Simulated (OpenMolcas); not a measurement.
# A workflow on quartet OH

Wanted: a series of 9 runs (ROHF/pcseg-0, CASSCF(7,5)/pcseg-0, CASPT2(7,5)/pcseg-0, CASPT2[IPEA 0](7,5)/pcseg-0, SC-NEVPT2(7,5)/pcseg-0, PC-NEVPT2(7,5)/pcseg-0, MC-PDFT[tPBE](7,5)/pcseg-0, MRCI(7,5)/pcseg-0, and more) of quartet OH. 

The results are computed with OpenMolcas 26.06.

**What is known from experiment.**

The best established values for the free radical concern the A ²Σ⁺–X ²Π transition. Comb-referenced laser-induced fluorescence on a cold molecular beam puts the v = 0 origin of A at 971954529.2 MHz for ¹⁶OH and at 973940524.8 MHz for ¹⁶OD, the latter with errors of 0.021 and 0.062 MHz [1]. These are origins of an effective Hamiltonian written in N². The stretch is softer in A than in X, so zero-point energy lowers the origin by roughly 280 cm⁻¹ in OH and 200 cm⁻¹ in OD relative to the difference between the potential minima.

For OD, a fit to earlier term values gives 32528.873 cm⁻¹, counted from the lowest X level [2]. This is about 42 cm⁻¹ above the beam value because the zero of energy differs.

The rotational constants of A (v = 0) are 508601.5809 ± 0.0053 MHz for OH and 271124.841 ± 0.013 MHz for OD [1]. For X (v = 0), a global fit from earlier work gives 555661.4693 and 296158.6891 MHz [1], while another set based on earlier data has 18.5504 and 9.8831 cm⁻¹ [2]. The two OH values differ by about 0.016 cm⁻¹, probably through the form of the Hamiltonian. The spin-orbit constant of X in OH, also from earlier data, is −139.0746 cm⁻¹ [2].

Hyperfine constants of A (v = 0) come from fits that join the beam lines to earlier splittings. For the proton, b_F is 772.077 ± 0.026 MHz and c is 161.732 ± 0.068 MHz; for the deuteron they are 118.468 ± 0.020 and 24.863 ± 0.056 MHz, with eQq₀ = 0.277 ± 0.026 MHz [1]. The ratios of H to D, near 6.5, are those expected from the nuclear moments.

The D ²Σ⁻ state was measured by vacuum-ultraviolet Fourier-transform absorption in discharges through water vapour and helium. Counted from the lowest X level, its v = 0 and v = 1 origins are 81798.3457 ± 0.0084 and 84361.745 ± 0.033 cm⁻¹ in OH, and 81904.8700 ± 0.0092 and 83813.5024 ± 0.0059 cm⁻¹ in OD [2]. The vibrational intervals are thus 2563.40 and 1908.63 cm⁻¹. In OD, B is 8.22893 ± 0.00045 cm⁻¹ for v = 0 and 8.0568 ± 0.0059 cm⁻¹ for v = 1 [2].

Matrix values are less direct. The OH stretch lies at 3548.5 cm⁻¹ in irradiated, carbon-doped solid argon at 10 K [4]. A harmonic frequency for the free radical should be roughly 190 cm⁻¹ higher, mostly through anharmonicity, with some 20 cm⁻¹ due to the matrix. In solid neon at 7 K, OH from photolysed trace water shows sharp lines at 308 and 283 nm [3], which match the 0–0 and 1–0 bands of A–X.

The most doubtful value for structural comparison is B = 15.201 ± 0.014 cm⁻¹ for D (v = 0) in OH, a locally perturbed level fitted with higher-order terms [2]. It is about two per cent below what mass scaling from OD gives.

Sources

[1] "Precision spectra of $A\, ^2\Sigma^+,v'=0 \leftarrow X\, ^2\Pi_{3/2},v''=0,J''=3/2$ transitions in $^{16}$OH and $^{16}$OD" (2018, arXiv:1805.10194)
[2] "High-resolution one-photon absorption spectroscopy of the $D\,{}^2\Sigma^- \leftarrow X\,{}^2\Pi$ system of radical OH and OD" (2017, arXiv:1709.02509)
[3] "Can neutral and ionized PAHs be carriers of the UV extinction bump and the diffuse interstellar bands?" (2011, arXiv:1108.2972)
[4] "Laboratory experiments on the low temperature formation of carbonaceous grains in the ISM" (2017, arXiv:1710.08445)

The runs below aren't set against these values.

## Step 1: The molecule

The species is OH (2 atoms), meant as a quartet with charge 0. As SMILES of the parent species, `[OH]`. Geometry: relaxed at GFN2-xTB. That shape belongs to the parent species and isn't relaxed for this state.

Bond lengths: O1–H2 0.963 Å.

## Step 2: The energy at ROHF/pcseg-0 (run 1)

Contents of mol.xyz:

```xyz
2

O      0.411770    -0.131830     0.212430
H     -0.411770     0.131830    -0.212430
```

Contents of step1.input:

```
&GATEWAY
  BasLib=$CurrDir
  Coord=mol.xyz
  Basis=pcseg-0
  Group=NoSym

&SEWARD

&SCF
  UHF
  Spin=4
  PrOrbitals=1 1

&RASSCF
  FileOrb=$Project.UnaOrb
  Spin=4
  Nactel=3 0 0
  Inactive=3
  Ras2=3
  OutOrbitals=Canonical
  OrbListing=Nothing
```

The basis set pcseg-0 is read from a file made from the Basis Set Exchange's data (not shown).

Started as:

```bash
export MOLCAS_MEM=1860
pymolcas step1.input > step1.log
```

Output:

```text
--- Start Module: gateway ---
[...]
--- Stop Module: gateway /rc=_RC_ALL_IS_WELL_ ---
[...]
      Basis functions           11
[...]
--- Start Module: scf ---
[...]
       Convergence after  12 Iterations
[...]
::    Total SCF energy                                -74.9029944662
[...]
      Total spin, S                                     1.5013642190
[...]
--- Stop Module: scf /rc=_RC_ALL_IS_WELL_ ---
--- Start Module: rasscf ---
[...]
      Number of active orbitals                  3
[...]
      Spin quantum number                      1.5
[...]
      Active orbitals                            3
[...]
      Number of CSFs                             1
[...]
      Number of root(s) required                 1
[...]
      Convergence after  7 iterations
[...]
      printout of CI-coefficients larger than  0.05 for root  1
      energy=     -74.898634
      conf/sym  111     Coeff  Weight
             1  uuu   1.00000 1.00000
      Natural orbitals and occupation numbers for root  1
      sym 1:   1.000000   1.000000   1.000000
      ************************************************************************************************************************
      *                                                    Final results                                                     *
[...]
::    RASSCF root number  1 Total energy:    -74.89863376
[...]
      Total electronic charge=    9.000000
      Total            charge=   -0.000000
[...]
      Dipole Moment (debye):
      Origin of the operator (angstrom)=    0.3630   -0.1162    0.1872
                   X=  2.2067E+00               Y= -7.0648E-01               Z=  1.1384E+00           Total=  2.5816E+00
      Quadrupole Moment (debye*angstrom):
[...]
--- Stop Module: rasscf /rc=_RC_ALL_IS_WELL_ ---
[...]
```

It took 2.9 s on 1 thread of Intel Xeon Platinum 8259CL at 2.50GHz (Skylake/Cascade Lake), shared host; peak memory 0.37 GiB.

## Step 3: The energy at CASSCF(7,5)/pcseg-0 (run 2)

mol.xyz is that of step 2.

Contents of step2.inp:

```
&GATEWAY
  BasLib = $CurrDir
  Coord = mol.xyz
  Basis = pcseg-0
  Group = NoSym

&SEWARD

&RASSCF
  FileOrb = $CurrDir/step1.RasOrb
  Spin = 4
  Nactel = 7 0 0
  Inactive = 1
  Ras2 = 5
  OrbListing = Nothing
  OrbAppear = Compact
```

The basis set pcseg-0 is read from a file made from the Basis Set Exchange's data (not shown).

Started as:

```bash
export MOLCAS_MEM=1860
pymolcas step2.inp > step2.log
```

Output:

```text
--- Start Module: gateway ---
[...]
--- Stop Module: gateway /rc=_RC_ALL_IS_WELL_ ---
--- Start Module: seward ---
[...]
      Basis functions           11
--- Stop Module: seward /rc=_RC_ALL_IS_WELL_ ---
--- Start Module: rasscf ---
[...]
      Number of active orbitals                  5
[...]
      Spin quantum number                      1.5
[...]
      Active orbitals                            5
[...]
      Number of CSFs                            10
[...]
      Number of root(s) required                 1
[...]
      Convergence after  4 iterations
[...]
      printout of CI-coefficients larger than  0.05 for root  1
      energy=     -74.898634
      conf/sym  11111     Coeff  Weight
             1  22uuu   1.00000 1.00000
      Natural orbitals and occupation numbers for root  1
      sym 1:   2.000000   2.000000   1.000000   1.000000   1.000000
      ************************************************************************************************************************
      *                                                    Final results                                                     *
[...]
::    RASSCF root number  1 Total energy:    -74.89863376
[...]
      Total electronic charge=    9.000000
      Total            charge=   -0.000000
[...]
      Dipole Moment (debye):
      Origin of the operator (angstrom)=    0.3630   -0.1162    0.1872
                   X=  2.2067E+00               Y= -7.0648E-01               Z=  1.1384E+00           Total=  2.5816E+00
      Quadrupole Moment (debye*angstrom):
[...]
--- Stop Module: rasscf /rc=_RC_ALL_IS_WELL_ ---
[...]
```

Run time: 2.1 s. Hardware: 1 thread of Intel Xeon Platinum 8259CL at 2.50GHz (Skylake/Cascade Lake), shared host; peak memory 0.37 GiB.

Runs 3 to 5 aren't shown in full; the table further down has their settings and results.

## Step 4: The energy at PC-NEVPT2(7,5)/pcseg-0 (run 6)

mol.xyz is that of step 3.

Contents of step6.inp:

```
* HO NEVPT2

&GATEWAY
  BasLib=$CurrDir
  Coord=mol.xyz
  Basis=pcseg-0
  Group=NoSym

&SEWARD

&RASSCF
  FileOrb=$CurrDir/step2.RasOrb
  Spin=4
  Nactel=7 0 0
  Inactive=1
  Ras2=5
  OrbListing=Nothing
  OrbAppear=Compact

&CASPT2
  PC-NEVPT2
  Frozen=1
```

The basis set pcseg-0 is read from a file made from the Basis Set Exchange's data (not shown).

Started as:

```bash
export MOLCAS_MEM=1860
pymolcas step6.inp > step6.log
```

Output:

```text
--- Start Module: gateway ---
[...]
--- Stop Module: gateway /rc=_RC_ALL_IS_WELL_ ---
[...]
      Basis functions           11
[...]
--- Start Module: rasscf ---
[...]
      Number of active orbitals                  5
[...]
      Spin quantum number                      1.5
[...]
      Active orbitals                            5
[...]
      Number of CSFs                            10
[...]
      Number of root(s) required                 1
[...]
      Convergence after  4 iterations
[...]
      printout of CI-coefficients larger than  0.05 for root  1
      energy=     -74.898634
      conf/sym  11111     Coeff  Weight
             1  22uuu   1.00000 1.00000
      Natural orbitals and occupation numbers for root  1
      sym 1:   2.000000   2.000000   1.000000   1.000000   1.000000
      ************************************************************************************************************************
      *                                                    Final results                                                     *
[...]
::    RASSCF root number  1 Total energy:    -74.89863376
[...]
      Total electronic charge=    9.000000
      Total            charge=   -0.000000
[...]
      Dipole Moment (debye):
      Origin of the operator (angstrom)=    0.3630   -0.1162    0.1872
                   X=  2.2067E+00               Y= -7.0648E-01               Z=  1.1384E+00           Total=  2.5816E+00
      Quadrupole Moment (debye*angstrom):
[...]
--- Stop Module: rasscf /rc=_RC_ALL_IS_WELL_ ---
--- Start Module: caspt2 ---
[...]
      E2 (Variational):          -0.0556986118
[...]
      E2 (Variational):          -0.0548158073
      Total energy:             -74.9534495719
[...]
      Reference weight:           0.98845
[...]
::    PC-NEVPT2 Root  1     Total energy:    -74.95433238
[...]
--- Stop Module: caspt2 /rc=_RC_ALL_IS_WELL_ ---
[...]
```

Wall time 2.2 s (1 thread of Intel Xeon Platinum 8259CL at 2.50GHz (Skylake/Cascade Lake), shared host); peak memory 0.37 GiB.

Runs 7 to 8 aren't shown in full; the table further down has their settings and results.

## Step 5: The energy at MRACPF(7,5)/pcseg-0 (run 9)

mol.xyz is that of step 4.

Contents of step9.inp:

```
>>> EXPORT MOLCAS_PRINT=2

&GATEWAY
  BASLIB=$CurrDir
  COORD=mol.xyz
  BASIS=pcseg-0
  GROUP=NoSym

&SEWARD

&RASSCF
  FILEORB=$CurrDir/step2.RasOrb
  SPIN=4
  NACTEL=7 0 0
  INACTIVE=1
  RAS2=5
  ORBLISTING=Nothing
  ORBAPPEAR=Compact

&MOTRA
  LUMORB
  FROZEN=1

&GUGA
  ELECTRONS=7
  SPIN=4
  INACTIVE=0
  ACTIVE=5
  CIALL=1

&MRCI
  ACPF
```

The basis set pcseg-0 is read from a file made from the Basis Set Exchange's data (not shown).

Started as:

```bash
export MOLCAS_MEM=1860
pymolcas step9.inp > step9.log
```

Output:

```text
--- Start Module: gateway ---
[...]
--- Stop Module: gateway /rc=_RC_ALL_IS_WELL_ ---
[...]
      Basis functions           11
[...]
      Number of active orbitals                  5
[...]
      Spin quantum number                      1.5
[...]
      Active orbitals                            5
[...]
      Number of CSFs                            10
[...]
      Number of root(s) required                 1
[...]
      Convergence after  4 iterations
[...]
      printout of CI-coefficients larger than  0.05 for root  1
      energy=     -74.898634
      conf/sym  11111     Coeff  Weight
             1  22uuu   1.00000 1.00000
      Natural orbitals and occupation numbers for root  1
      sym 1:   2.000000   2.000000   1.000000   1.000000   1.000000
      ************************************************************************************************************************
      *                                                    Final results                                                     *
[...]
::    RASSCF root number  1 Total energy:    -74.89863376
[...]
      Dipole Moment (debye):
      Origin of the operator (angstrom)=    0.3630   -0.1162    0.1872
                   X=  2.2067E+00               Y= -7.0648E-01               Z=  1.1384E+00           Total=  2.5816E+00
      Quadrupole Moment (debye*angstrom):
[...]
--- Start Module: guga ---
[...]
--- Stop Module: guga /rc=_RC_ALL_IS_WELL_ ---
--- Start Module: mrci ---
[...]
       USE THE DEFAULT ACPF G-VALUE GFAC=  0.28571428571428570
[...]
    MR ACPF CALCULATION.
[...]
            REFERENCE CI ENERGY:   -74.89863376
[...]
        ACPF CORRELATION ENERGY:    -0.07159696
                    ACPF ENERGY:   -74.97023072
[...]
      Total electronic charge=    9.000000
      Total            charge=   -0.000000
[...]
  ACPF State   1     Total energy:    -74.97023072
[...]
```

Wall time 2.6 s (1 thread of Intel Xeon Platinum 8259CL at 2.50GHz (Skylake/Cascade Lake), shared host); peak memory 0.37 GiB.

## Step 6: The series

```
run                        level   active rule  inactive  energy (Eh)  dipole moment (D) of the reference  wall time
  1                 ROHF/pcseg-0             –         –   -74.898634                                2.58      2.9 s
  2          CASSCF(7,5)/pcseg-0  full valence         1   -74.898634                                2.58      2.1 s
  3          CASPT2(7,5)/pcseg-0  full valence         1   -74.962987                                2.58      2.3 s
  4  CASPT2[IPEA 0](7,5)/pcseg-0  full valence         1   -74.964865                                2.58      2.2 s
  5       SC-NEVPT2(7,5)/pcseg-0  full valence         1   -74.953450                                2.58      2.2 s
  6       PC-NEVPT2(7,5)/pcseg-0  full valence         1   -74.954332                                2.58      2.2 s
  7   MC-PDFT[tPBE](7,5)/pcseg-0  full valence         1   -75.114040                                2.58      2.8 s
  8            MRCI(7,5)/pcseg-0  full valence         1   -74.969192                                2.58      2.5 s
  9          MRACPF(7,5)/pcseg-0  full valence         1   -74.970231                                2.58      2.6 s
```

## Step 7: What came out

```
                                                  quantity         value
                  run 9, MRACPF(7,5)/pcseg-0: total energy  -74.97023 Eh
run 9, MRACPF(7,5)/pcseg-0: dipole moment (CASSCF density)        2.58 D
```

In words: Below the ROHF energy at the same shape and in the same basis (pcseg-0): CASSCF(7,5) +0.0 mEh; CASPT2(7,5) -64.4 mEh; CASPT2[IPEA 0](7,5) -66.2 mEh; SC-NEVPT2(7,5) -54.8 mEh; PC-NEVPT2(7,5) -55.7 mEh; MRCI(7,5) -70.6 mEh. Active-space methods hold only the correlation inside their space unless a perturbation or CI step follows. All runs together took 22 s, the longest 2.9 s.
